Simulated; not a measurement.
For rock-salt MgSe, LDA (plane waves, PAW) gives:

- lattice parameter a = 5.391 Å
- bulk modulus = 69.1 GPa
- cohesive energy = 3.94 eV/atom
- band gap at the measured cell = 1.65 eV

Task: What does r²SCAN0 (PAW) give for the same quantities?

Result: 
- lattice constant a: 5.452 Å (goes up by 1.1 %)
- bulk modulus: 68.9 GPa (is nearly the same)
- cohesive energy: 3.54 eV/atom (drops by 0.40 eV/atom)
- band gap at the measured cell: 3.80 eV (goes up by 2.15 eV)

For comparison: lattice constant a 5.46 Å (measured, room temperature, no zero-point or thermal correction; as tabulated in Lucero et al. (2012), arXiv:1111.4515).

Changes are worked out from the printed values.

Unless a cell is named, each level is at its own relaxed cell (LDA 19.59, r²SCAN0 20.26 Å³/atom).

Spin–orbit coupling is included only where a level's name says +SOC; with heavier elements it mostly lowers gaps and can invert bands. Density-functional gaps are differences of (generalised) Kohn–Sham levels.

The program's density-functional and Hartree–Fock values are scalar-relativistic unless marked +SOC, with PAW data made under PBE.
